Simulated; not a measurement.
TaC (rock salt, space group No. 225), plane-wave PAW r²SCAN, all energies at zero smearing, with the estimated change up to a 700 eV cutoff added, with one set of potentials and settings (totals compare only within such a set). Cell of 2 atoms (1 Ta, 1 C): -10198.231 eV.

| element | reference phase | E (eV/atom) |
|---|---|---|
| Ta | Im-3m, 1 atoms in the cell | -9945.1755 |
| C | P6_3/mmc, 4 atoms in the cell | -251.6688 |

Formation energy per atom, worked out: (-10198.231 − 1×(-9945.1755) − 1×(-251.6688))/2 = -0.693 eV/atom (-67 kJ per mol of atoms), at 0 K, without zero-point energy or fitted corrections.

Measured, for comparison: ΔH_f (eV/atom) -0.75 [room temperature; 298 K; as given in Amanda Wang, Ryan Kingsbury, Matthew McDermott et al., Scientific Reports (2021), doi:10.1038/s41598-021-94550-5] against -0.69. The calculation is for a static lattice.

Space group Fm-3m (rock salt). Symmetry was held in the r²SCAN relaxation. The run is not spin-polarised. The references are the lowest solids computed at this level, not always the standard phases. Scalar-relativistic: spin–orbit coupling is off unless named, which matters more the heavier the elements.

Potentials: the earlier of the program's two PAW sets. The files were generated under PBE; for other functionals the program regenerates the frozen cores, and for LDA and PBEsol the local potential too.
